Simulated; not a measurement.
# CH2Al (quartet): PBE, BLYP, r2SCAN, B97M-V, PBE0, B3LYP over vertical spin and charge gaps, def2-QZVPP, part 2 of 3

Gaussian basis; def2-QZVPP, all electrons in the functionals.

### Step 13. r2SCAN, charge 0, doublet

Contents of in.yaml:

```yaml
crystal:
  periodic: [false, false, false]
  atoms:
    - {symbol: Al, position_ang: [0.000000, 0.000000, 0.527635]}
    - {symbol: C, position_ang: [0.000000, 0.000000, -1.397228]}
    - {symbol: H, position_ang: [0.000000, 1.398998, 1.262610]}
    - {symbol: H, position_ang: [0.000000, -1.398998, 1.262610]}
basis:
  gaussian: {orbitals: "def2-QZVPP.json"}
magnetization: {spin_polarized: true, initial_magnetization: 1}
hamiltonian: {xc: {name: r2SCAN}}
```

Command:

```console
dft run in.yaml --threads 2 --pin off --events-out ev --progress --plain --max-ram 24576MiB --backend cuda --devices 0, --max-vram 18GiB
```

Log, cut to the lines that bear on the results:

```text
Functional definition: r2SCAN
  name "r2SCAN"
  cite "Furness, Kaplan, Ning, Perdew & Sun, J. Phys. Chem. Lett. 11, 8208 (2020) doi:10.1021/acs.jpclett.0c02405"
  cite "Furness, Kaplan, Ning, Perdew & Sun, J. Phys. Chem. Lett. 11, 9248 (2020) doi:10.1021/acs.jpclett.0c03077"
  parent r2scan
[...]
645 factors; their error is unknown
[...]
mean field -7659.65522107 eV, -281.4871374734 hartree, gradient 5.9e-6 eV, S^2 1.584895; 14 other end points of the search recorded, 0 dependent functions left out
reference -7659.65524035 eV, -281.4871381819 hartree; 11, 10 occupied and 176, 177 virtual orbitals, 645 factors
Total energy: -7659.65524035 eV, -281.4871381819 hartree
```

It took 24 s on 1 × H100 (card shared with other runs) with 2 threads of AMD EPYC 7R13, shared host; peak host memory 0.84 GiB.

From the report: ⟨S²⟩ of the determinant 1.585 (pure doublet: 0.75). The determinant is far from a pure spin state, so its energy mixes those of several spin states (harmless only where they are near-degenerate, as at dissociation).

From charge 0, quartet: +46.5 kJ/mol.

### Step 14. r2SCAN, charge 0, sextet

Edit in.yaml of step 13 so:

```diff
@@ -9,3 +9,3 @@
   gaussian: {orbitals: "def2-QZVPP.json"}
-magnetization: {spin_polarized: true, initial_magnetization: 1}
+magnetization: {spin_polarized: true, initial_magnetization: 5}
 hamiltonian: {xc: {name: r2SCAN}}
```

Launched as before.

Log, cut to the lines that bear on the results:

```text
Functional definition: r2SCAN
  name "r2SCAN"
  cite "Furness, Kaplan, Ning, Perdew & Sun, J. Phys. Chem. Lett. 11, 8208 (2020) doi:10.1021/acs.jpclett.0c02405"
  cite "Furness, Kaplan, Ning, Perdew & Sun, J. Phys. Chem. Lett. 11, 9248 (2020) doi:10.1021/acs.jpclett.0c03077"
  parent r2scan
[...]
645 factors; their error is unknown
[...]
mean field -7654.71478234 eV, -281.3055796989 hartree, gradient 2.9e-5 eV, S^2 8.762881; 4 other end points of the search recorded, 0 dependent functions left out
reference -7654.71480883 eV, -281.3055806726 hartree; 13, 8 occupied and 174, 179 virtual orbitals, 645 factors
Total energy: -7654.71480883 eV, -281.3055806726 hartree
```

Wall time 11 s (1 × H100 (card shared with other runs) with 2 threads of AMD EPYC 7R13, shared host); peak host memory 0.82 GiB.

From the report: ⟨S²⟩ of the determinant 8.763 (pure sextet: 8.75).

From charge 0, quartet: +523.2 kJ/mol.

### Step 15. r2SCAN, charge 1, triplet

Edit in.yaml of step 14 so:

```diff
@@ -9,3 +9,4 @@
   gaussian: {orbitals: "def2-QZVPP.json"}
-magnetization: {spin_polarized: true, initial_magnetization: 5}
+total_charge: 1
+magnetization: {spin_polarized: true, initial_magnetization: 2}
 hamiltonian: {xc: {name: r2SCAN}}
```

Launched as before.

Log, cut to the lines that bear on the results:

```text
Functional definition: r2SCAN
  name "r2SCAN"
  cite "Furness, Kaplan, Ning, Perdew & Sun, J. Phys. Chem. Lett. 11, 8208 (2020) doi:10.1021/acs.jpclett.0c02405"
  cite "Furness, Kaplan, Ning, Perdew & Sun, J. Phys. Chem. Lett. 11, 9248 (2020) doi:10.1021/acs.jpclett.0c03077"
  parent r2scan
[...]
645 factors; their error is unknown
[...]
mean field -7650.44285144 eV, -281.1485891341 hartree, gradient 4.4e-5 eV, S^2 2.146297; 9 other end points of the search recorded, 0 dependent functions left out
reference -7650.44286753 eV, -281.1485897255 hartree; 11, 9 occupied and 176, 178 virtual orbitals, 645 factors
Total energy: -7650.44286753 eV, -281.1485897255 hartree
```

Run time: 8 s. Hardware: 1 × H100 (card shared with other runs) with 2 threads of AMD EPYC 7R13, shared host; peak host memory 0.82 GiB.

From the report: ⟨S²⟩ of the determinant 2.146 (pure triplet: 2.00).

From charge 0, quartet: +935.4 kJ/mol.

### Step 16. r2SCAN, charge 1, quintet

Edit in.yaml of step 15 so:

```diff
@@ -10,3 +10,3 @@
 total_charge: 1
-magnetization: {spin_polarized: true, initial_magnetization: 2}
+magnetization: {spin_polarized: true, initial_magnetization: 4}
 hamiltonian: {xc: {name: r2SCAN}}
```

Same command.

Log, cut to the lines that bear on the results:

```text
Functional definition: r2SCAN
  name "r2SCAN"
  cite "Furness, Kaplan, Ning, Perdew & Sun, J. Phys. Chem. Lett. 11, 8208 (2020) doi:10.1021/acs.jpclett.0c02405"
  cite "Furness, Kaplan, Ning, Perdew & Sun, J. Phys. Chem. Lett. 11, 9248 (2020) doi:10.1021/acs.jpclett.0c03077"
  parent r2scan
[...]
645 factors; their error is unknown
[...]
mean field -7648.91187068 eV, -281.0923266287 hartree, gradient 2.1e-5 eV, S^2 6.025298; 3 other end points of the search recorded, 0 dependent functions left out
reference -7648.91188623 eV, -281.0923272002 hartree; 12, 8 occupied and 175, 179 virtual orbitals, 645 factors
Total energy: -7648.91188623 eV, -281.0923272002 hartree
```

Run time: 7 s. Hardware: 1 × H100 (card shared with other runs) with 2 threads of AMD EPYC 7R13, shared host; peak host memory 0.82 GiB.

From the report: ⟨S²⟩ of the determinant 6.025 (pure quintet: 6.00).

From charge 0, quartet: +1083.1 kJ/mol.

### Step 17. B97M-V, charge 0, quartet

Edit in.yaml of step 16 so:

```diff
@@ -9,4 +9,3 @@
   gaussian: {orbitals: "def2-QZVPP.json"}
-total_charge: 1
-magnetization: {spin_polarized: true, initial_magnetization: 4}
-hamiltonian: {xc: {name: r2SCAN}}
+magnetization: {spin_polarized: true, initial_magnetization: 3}
+hamiltonian: {xc: {name: B97M-V}}
```

Launched as before.

Log, cut to the lines that bear on the results:

```text
Functional definition: B97M-V
  name "B97M-V"
  cite "Mardirossian & Head-Gordon, J. Chem. Phys. 142, 074111 (2015) doi:10.1063/1.4907719"
  cite "Becke, J. Chem. Phys. 107, 8554 (1997) doi:10.1063/1.475007"
  cite "Vydrov & Van Voorhis, J. Chem. Phys. 133, 244103 (2010) doi:10.1063/1.3521275"
  # Of w^i u^j: cxij and so on, Table III.
[...]
  gx(w, u) = cx00 + cx01*u + cx02*u^2 + (cx10 + cx11*u)*w
[...]
  gos(w, u) = cos00 + cos01*u + cos03*u^3 + cos10*w + cos32*w^3*u^2
[...]
      + integral(e_c_pw_mod_opposite_spin*gos(b97_w_opposite, b97_u_opposite)) + vv10(b, c)
645 factors; their error is unknown
[...]
mean field -7660.12200108 eV, -281.5042913224 hartree, gradient 3.1e-5 eV, S^2 3.755428; 0 other end points of the search recorded, 0 dependent functions left out
reference -7660.12207103 eV, -281.5042938930 hartree; 12, 9 occupied and 175, 178 virtual orbitals, 645 factors
Total energy: -7660.12207103 eV, -281.5042938930 hartree
```

It took 8.5 s on 1 × H100 (card shared with other runs) with 2 threads of AMD EPYC 7R13, shared host; peak host memory 0.86 GiB.

From the report: ⟨S²⟩ of the determinant 3.755 (pure quartet: 3.75).

### Step 18. B97M-V, charge 0, doublet

Edit in.yaml of step 17 so:

```diff
@@ -9,3 +9,3 @@
   gaussian: {orbitals: "def2-QZVPP.json"}
-magnetization: {spin_polarized: true, initial_magnetization: 3}
+magnetization: {spin_polarized: true, initial_magnetization: 1}
 hamiltonian: {xc: {name: B97M-V}}
```

Same command.

Log, cut to the lines that bear on the results:

```text
Functional definition: B97M-V
  name "B97M-V"
  cite "Mardirossian & Head-Gordon, J. Chem. Phys. 142, 074111 (2015) doi:10.1063/1.4907719"
  cite "Becke, J. Chem. Phys. 107, 8554 (1997) doi:10.1063/1.475007"
  cite "Vydrov & Van Voorhis, J. Chem. Phys. 133, 244103 (2010) doi:10.1063/1.3521275"
  # Of w^i u^j: cxij and so on, Table III.
[...]
  gx(w, u) = cx00 + cx01*u + cx02*u^2 + (cx10 + cx11*u)*w
[...]
  gos(w, u) = cos00 + cos01*u + cos03*u^3 + cos10*w + cos32*w^3*u^2
[...]
      + integral(e_c_pw_mod_opposite_spin*gos(b97_w_opposite, b97_u_opposite)) + vv10(b, c)
645 factors; their error is unknown
[...]
mean field -7659.48743784 eV, -281.4809715534 hartree, gradient 7.9e-6 eV, S^2 1.355495; 21 other end points of the search recorded, 0 dependent functions left out
reference -7659.48750696 eV, -281.4809740936 hartree; 11, 10 occupied and 176, 177 virtual orbitals, 645 factors
Total energy: -7659.48750696 eV, -281.4809740936 hartree
```

Run time: 18 s. Hardware: 1 × H100 (card shared with other runs) with 2 threads of AMD EPYC 7R13, shared host; peak host memory 0.89 GiB.

From the report: ⟨S²⟩ of the determinant 1.355 (pure doublet: 0.75). The determinant is far from a pure spin state, so its energy mixes those of several spin states (harmless only where they are near-degenerate, as at dissociation).

From charge 0, quartet: +61.2 kJ/mol.

### Step 19. B97M-V, charge 0, sextet

Edit in.yaml of step 18 so:

```diff
@@ -9,3 +9,3 @@
   gaussian: {orbitals: "def2-QZVPP.json"}
-magnetization: {spin_polarized: true, initial_magnetization: 1}
+magnetization: {spin_polarized: true, initial_magnetization: 5}
 hamiltonian: {xc: {name: B97M-V}}
```

Same command.

Log, cut to the lines that bear on the results:

```text
Functional definition: B97M-V
  name "B97M-V"
  cite "Mardirossian & Head-Gordon, J. Chem. Phys. 142, 074111 (2015) doi:10.1063/1.4907719"
  cite "Becke, J. Chem. Phys. 107, 8554 (1997) doi:10.1063/1.475007"
  cite "Vydrov & Van Voorhis, J. Chem. Phys. 133, 244103 (2010) doi:10.1063/1.3521275"
  # Of w^i u^j: cxij and so on, Table III.
[...]
  gx(w, u) = cx00 + cx01*u + cx02*u^2 + (cx10 + cx11*u)*w
[...]
  gos(w, u) = cos00 + cos01*u + cos03*u^3 + cos10*w + cos32*w^3*u^2
[...]
      + integral(e_c_pw_mod_opposite_spin*gos(b97_w_opposite, b97_u_opposite)) + vv10(b, c)
645 factors; their error is unknown
[...]
mean field -7654.26044758 eV, -281.2888832044 hartree, gradient 6.3e-5 eV, S^2 8.758537; 2 other end points of the search recorded, 0 dependent functions left out
reference -7654.26052764 eV, -281.2888861466 hartree; 13, 8 occupied and 174, 179 virtual orbitals, 645 factors
Total energy: -7654.26052764 eV, -281.2888861466 hartree
```

It took 9 s on 1 × H100 (card shared with other runs) with 2 threads of AMD EPYC 7R13, shared host; peak host memory 0.87 GiB.

From the report: ⟨S²⟩ of the determinant 8.759 (pure sextet: 8.75).

From charge 0, quartet: +565.6 kJ/mol.

### Step 20. B97M-V, charge 1, triplet

Edit in.yaml of step 19 so:

```diff
@@ -9,3 +9,4 @@
   gaussian: {orbitals: "def2-QZVPP.json"}
-magnetization: {spin_polarized: true, initial_magnetization: 5}
+total_charge: 1
+magnetization: {spin_polarized: true, initial_magnetization: 2}
 hamiltonian: {xc: {name: B97M-V}}
```

Launched as before.

Log, cut to the lines that bear on the results:

```text
Functional definition: B97M-V
  name "B97M-V"
  cite "Mardirossian & Head-Gordon, J. Chem. Phys. 142, 074111 (2015) doi:10.1063/1.4907719"
  cite "Becke, J. Chem. Phys. 107, 8554 (1997) doi:10.1063/1.475007"
  cite "Vydrov & Van Voorhis, J. Chem. Phys. 133, 244103 (2010) doi:10.1063/1.3521275"
  # Of w^i u^j: cxij and so on, Table III.
[...]
  gx(w, u) = cx00 + cx01*u + cx02*u^2 + (cx10 + cx11*u)*w
[...]
  gos(w, u) = cos00 + cos01*u + cos03*u^3 + cos10*w + cos32*w^3*u^2
[...]
      + integral(e_c_pw_mod_opposite_spin*gos(b97_w_opposite, b97_u_opposite)) + vv10(b, c)
645 factors; their error is unknown
[...]
mean field -7650.40867081 eV, -281.1473330191 hartree, gradient 1.0e-5 eV, S^2 2.113432; 8 other end points of the search recorded, 0 dependent functions left out
reference -7650.40873225 eV, -281.1473352768 hartree; 11, 9 occupied and 176, 178 virtual orbitals, 645 factors
Total energy: -7650.40873225 eV, -281.1473352768 hartree
```

Wall time 7 s (1 × H100 (card shared with other runs) with 2 threads of AMD EPYC 7R13, shared host); peak host memory 0.87 GiB.

From the report: ⟨S²⟩ of the determinant 2.113 (pure triplet: 2.00).

From charge 0, quartet: +937.2 kJ/mol.

### Step 21. B97M-V, charge 1, quintet

Edit in.yaml of step 20 so:

```diff
@@ -10,3 +10,3 @@
 total_charge: 1
-magnetization: {spin_polarized: true, initial_magnetization: 2}
+magnetization: {spin_polarized: true, initial_magnetization: 4}
 hamiltonian: {xc: {name: B97M-V}}
```

The command is unchanged.

Log, cut to the lines that bear on the results:

```text
Functional definition: B97M-V
  name "B97M-V"
  cite "Mardirossian & Head-Gordon, J. Chem. Phys. 142, 074111 (2015) doi:10.1063/1.4907719"
  cite "Becke, J. Chem. Phys. 107, 8554 (1997) doi:10.1063/1.475007"
  cite "Vydrov & Van Voorhis, J. Chem. Phys. 133, 244103 (2010) doi:10.1063/1.3521275"
  # Of w^i u^j: cxij and so on, Table III.
[...]
  gx(w, u) = cx00 + cx01*u + cx02*u^2 + (cx10 + cx11*u)*w
[...]
  gos(w, u) = cos00 + cos01*u + cos03*u^3 + cos10*w + cos32*w^3*u^2
[...]
      + integral(e_c_pw_mod_opposite_spin*gos(b97_w_opposite, b97_u_opposite)) + vv10(b, c)
645 factors; their error is unknown
[...]
mean field -7648.54654870 eV, -281.0789012938 hartree, gradient 2.6e-5 eV, S^2 6.012751; 2 other end points of the search recorded, 0 dependent functions left out
reference -7648.54661159 eV, -281.0789036048 hartree; 12, 8 occupied and 175, 179 virtual orbitals, 645 factors
Total energy: -7648.54661159 eV, -281.0789036048 hartree
```

Wall time 9.5 s (1 × H100 (card shared with other runs) with 2 threads of AMD EPYC 7R13, shared host); peak host memory 0.86 GiB.

From the report: ⟨S²⟩ of the determinant 6.013 (pure quintet: 6.00).

From charge 0, quartet: +1116.9 kJ/mol.

### Step 22. PBE0, charge 0, quartet

Edit in.yaml of step 21 so:

```diff
@@ -9,4 +9,4 @@
   gaussian: {orbitals: "def2-QZVPP.json"}
-total_charge: 1
-magnetization: {spin_polarized: true, initial_magnetization: 4}
-hamiltonian: {xc: {name: B97M-V}}
+magnetization: {spin_polarized: true, initial_magnetization: 3}
+hamiltonian: {xc: {name: PBE0}}
+output: {orbitals: {seedname: orbitals}}
```

Launched as before.

Log, cut to the lines that bear on the results:

```text
Functional definition: PBE0
  name "PBE0"
  cite "Adamo & Barone, J. Chem. Phys. 110, 6158 (1999) doi:10.1063/1.478522"
  cite "Perdew, Burke & Ernzerhof, Phys. Rev. Lett. 77, 3865 (1996) doi:10.1103/PhysRevLett.77.3865"
  parent pbe
[...]
700 factors; their error is unknown
[...]
mean field -7656.85747300 eV, -281.3843221282 hartree, gradient 2.0e-5 eV, S^2 3.752532; 0 other end points of the search recorded, 0 dependent functions left out
reference -7656.85751023 eV, -281.3843234964 hartree; 12, 9 occupied and 175, 178 virtual orbitals, 700 factors
Total energy: -7656.85751023 eV, -281.3843234964 hartree
```

Wall time 7.5 s (1 × H100 (card shared with other runs) with 2 threads of AMD EPYC 7R13, shared host); peak host memory 0.8 GiB.

From the report: ⟨S²⟩ of the determinant 3.753 (pure quartet: 3.75).

(Continued in part 3 of 3.)
